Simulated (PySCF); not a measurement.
# B2PLYP/STO-6G run of AlCl (aluminium monochloride)

Aim: the vertical singlet–triplet gap of AlCl (aluminium monochloride) at B2PLYP/STO-6G, from 2 runs. Input form: a Python script.

The results are computed with PySCF 2.14.0.

15 further runs of the same task are left out: 4 that didn't finish, 11 set aside as unsound or not needed.

**What is known from experiment.**

For the free AlCl molecule, ultraviolet absorption in laser-ablated gas cooled by helium puts the A¹Π(v′=0) ← X¹Σ⁺(v=0) Q branch of Al³⁵Cl, a peak of overlapping lines, at 38237.4877 ± 0.0005 cm⁻¹ [1]. Laser-induced fluorescence in a cryogenic buffer-gas beam used the same Q transitions, at a nominal wavelength of 261.5 nm [2]. A Dunham fit to the absorption data, which cover only the 0–0 and 1–1 bands, gives a minimum-to-minimum energy Tₑ of 38253.22 ± 0.02 cm⁻¹ [1]. The Q-branch peak lies about 16 cm⁻¹ below this, chiefly because the zero-point energy is smaller in the A state.

For the A state, the fit gives harmonic frequencies ωₑ of 452.54 ± 0.05 cm⁻¹ (Al³⁵Cl) and 447.19 ± 0.05 cm⁻¹ (Al³⁷Cl) [1]; anharmonicity puts the fundamentals about 11 cm⁻¹ lower. The rotational constants Bₑ are 0.24535 ± 0.00002 and 0.23958 ± 0.00002 cm⁻¹, respectively [1]. The equilibrium bond length is reported as 2.1220 Å [1], but Bₑ implies a bond about 0.002 Å longer, so the third decimal is doubtful.

For the a³Π₁ state, two experimental Tₑ values quoted from earlier work are 24593.84 and 24855.46 cm⁻¹ [1]. Their difference is close to the zero-point energy of the triplet state, so the higher value may refer to its v=0 level, counted from the ground-state minimum, rather than to its own minimum. The same two experiments give a³Π₁–a³Π₀ splittings of 65.84 and 62.36 cm⁻¹, and a³Π₂–a³Π₁ splittings of 64.16 and 64.29 cm⁻¹ [1]; the spread is thus much larger for the lower interval.

Sources

[1] "Spectroscopy on the $A^1\Pi \leftarrow X^1\Sigma^+$ Transition of Buffer-Gas Cooled AlCl" (2021, arXiv:2105.01211)
[2] "Low Duty Cycle Pulsed UV Technique for Spectroscopy of Aluminum Monochloride" (2024, arXiv:2406.03483)

This is context; the session makes no direct comparison.

**1. Starting point**

AlCl: 2 atoms, total charge 0, spin state singlet. SMILES: `[Al][Cl]`. The bond length is the measured one.

Bond lengths: Al1–Cl2 2.130 Å.

**2. The energy at B2PLYP/STO-6G**

run.py

```python
from pyscf import gto, dft, mp

molecule = gto.M(
    atom='Al 0.000000 0.000000 0.000000; Cl 0.000000 0.000000 2.130113',
    max_memory=1860,
    verbose=3,
    charge=0,
    basis='sto-6g',
    spin=0,
)

mf = dft.RKS(molecule, xc='0.53*HF + 0.47*B88, 0.73*LYP')
mf.grids.level = 5
mf.conv_tol = 1e-10
mf.kernel()
if not mf.converged:
    mf = mf.newton().run(mf.mo_coeff, mf.mo_occ)

pt = mp.MP2(mf, frozen=10).run()
e_tot = mf.e_tot + 0.27 * pt.e_corr
print('PT2 part  %.8f' % (0.27 * pt.e_corr))
print('E(%s) = %.9f' % ('B2PLYP', e_tot))
```

Command:

```
$ OMP_NUM_THREADS=1 python run.py
```

The log of the run:

```text
converged SCF energy = -699.830111659099
E(RMP2) = -699.865171782731  E_corr = -0.0350601236322771
E(SCS-RMP2) = -699.869505230262  E_corr = -0.0393935711628727
PT2 part  -0.00946623
E(B2PLYP) = -699.839577892
```

It took 1.6 s on 1 thread of Arm Neoverse V2, shared host; peak memory 0.17 GiB.

**3. The triplet, same level**

job.py

```python
from pyscf import gto, dft, mp

system = gto.M(
    atom='''
Al     0.000000     0.000000     0.000000
Cl     0.000000     0.000000     4.025330
''',
    spin=2,
    verbose=4,
    charge=0,
    max_memory=1860,
    basis='sto-6g',
    unit='bohr',
)

mf = dft.UKS(system, xc='0.53*HF + 0.47*B88, 0.73*LYP')
mf.grids.level = 5
mf.conv_tol = 1e-10
mf.kernel()
if not mf.converged:
    mf = mf.newton().run(mf.mo_coeff, mf.mo_occ)

pt = mp.MP2(mf, frozen=10).run()
e_tot = mf.e_tot + 0.27 * pt.e_corr
print('PT2 part  %.8f' % (0.27 * pt.e_corr))
print(f'total energy: {e_tot:.8f} hartree')
```

Command:

```
$ OMP_NUM_THREADS=1 python job.py
```

The log of the run:

```text
PySCF version 2.14.0

[INPUT] num. atoms = 2
[INPUT] num. electrons = 30
[INPUT] charge = 0
[INPUT] spin (= nelec alpha-beta = 2S) = 2
[INPUT] symmetry False subgroup None
[INPUT] Mole.unit = bohr
[INPUT] Symbol           X                Y                Z      unit          X                Y                Z       unit  Magmom
[INPUT]  1 Al     0.000000000000   0.000000000000   0.000000000000 AA    0.000000000000   0.000000000000   0.000000000000 Bohr   0.0
[INPUT]  2 Cl     0.000000000000   0.000000000000   2.130112902433 AA    0.000000000000   0.000000000000   4.025330000000 Bohr   0.0

nuclear repulsion = 54.9023309890121
number of shells = 10
number of NR pGTOs = 108
number of NR cGTOs = 18
basis = sto-6g
ecp = {}

******** <class 'pyscf.dft.uks.UKS'> ********
method = UKS
initial guess = minao
damping factor = 0
level_shift factor = 0
DIIS = <class 'pyscf.scf.diis.CDIIS'>
diis_start_cycle = 1
diis_space = 8
diis_damp = 0
SCF conv_tol = 1e-10
SCF conv_tol_grad = None
SCF max_cycles = 50
direct_scf = True
direct_scf_tol = 1e-13
number electrons alpha = 16  beta = 14
XC library pyscf.dft.libxc version 7.0.0
    S. Lehtola, C. Steigemann, M. J.T. Oliveira, and M. A.L. Marques.,  SoftwareX 7, 1–5 (2018)
XC functionals = 0.53*HF + 0.47*B88, 0.73*LYP
    A. D. Becke.,  Phys. Rev. A 38, 3098 (1988)
    C. Lee, W. Yang, and R. G. Parr.,  Phys. Rev. B 37, 785 (1988)
    B. Miehlich, A. Savin, H. Stoll, and H. Preuss.,  Chem. Phys. Lett. 157, 200 (1989)
radial grids:
    Treutler-Ahlrichs [JCP 102, 346 (1995); DOI:10.1063/1.469408] (M4) radial grids

becke partition: Becke, JCP 88, 2547 (1988); DOI:10.1063/1.454033
pruning grids: <function nwchem_prune>
grids dens level: 5
symmetrized grids: False
atomic radii adjust function: <function treutler_atomic_radii_adjust>
small_rho_cutoff = 0
Set gradient conv threshold to 1e-05
tot grids = 86096
init E= -699.38522258829

[... the frontier-level lines of each cycle are left out ...]



cycle= 1 E= -699.646701543072  delta_E= -0.261  |g|= 0.111  |ddm|= 1.79
cycle= 2 E= -699.664426230241  delta_E= -0.0177  |g|= 0.0333  |ddm|= 0.427
cycle= 3 E= -699.665981685515  delta_E= -0.00156  |g|= 0.00785  |ddm|= 0.0924
cycle= 4 E= -699.666123379987  delta_E= -0.000142  |g|= 0.00152  |ddm|= 0.0356
cycle= 5 E= -699.666130764729  delta_E= -7.38e-06  |g|= 0.00049  |ddm|= 0.0079
cycle= 6 E= -699.666131559389  delta_E= -7.95e-07  |g|= 3.16e-05  |ddm|= 0.00327
cycle= 7 E= -699.66613156141  delta_E= -2.02e-09  |g|= 3.65e-06  |ddm|= 0.000142
cycle= 8 E= -699.666131561433  delta_E= -2.3e-11  |g|= 4.03e-07  |ddm|= 1.29e-05
Extra cycle  E= -699.666131561434  delta_E= -3.41e-13  |g|= 1.18e-07  |ddm|= 1.36e-06
converged SCF energy = -699.666131561434  <S^2> = 2.0007159  2S+1 = 3.0004772

******** <class 'pyscf.mp.ump2.UMP2'> ********
nocc = (np.int64(6), np.int64(4)), nmo = (8, 8)
frozen orbitals 10
E(UMP2) = -699.679627356351  E_corr = -0.01349579491705
E(SCS-UMP2) = -699.680491141366  E_corr = -0.0143595799322019
E_corr(same-spin) = -0.00211773919414391
E_corr(oppo-spin) = -0.0113780557229061
PT2 part  -0.00364386
total energy: -699.66977543 hartree
```

It took 2.3 s on 1 thread of Arm Neoverse V2, shared host; peak memory 0.18 GiB.

**4. What came out**

At B2PLYP/STO-6G, 10 core orbitals frozen:

```
                                                         quantity          value
                                            singlet: total energy  -699.83958 Eh
                                singlet: dipole moment (SCF part)         4.10 D
                       singlet: HOMO energy (SCF part's orbitals)       -4.38 eV
                       singlet: LUMO energy (SCF part's orbitals)        5.94 eV
                     singlet: HOMO–LUMO gap (SCF part's orbitals)       10.32 eV
                                            triplet: total energy  -699.66978 Eh
                                triplet: dipole moment (SCF part)         4.77 D
triplet: HOMO energy (SCF part's orbitals) (highest over α and β)        0.02 eV
 triplet: LUMO energy (SCF part's orbitals) (lowest over α and β)        1.46 eV
                                                    triplet: ⟨S²⟩          2.001
                 vertical energy of the triplet above the singlet       4.621 eV
```

At this shape the triplet lies 4.62 eV (446 kJ/mol) above the singlet. In a minimal basis such a difference can be off by several eV, whatever the method.
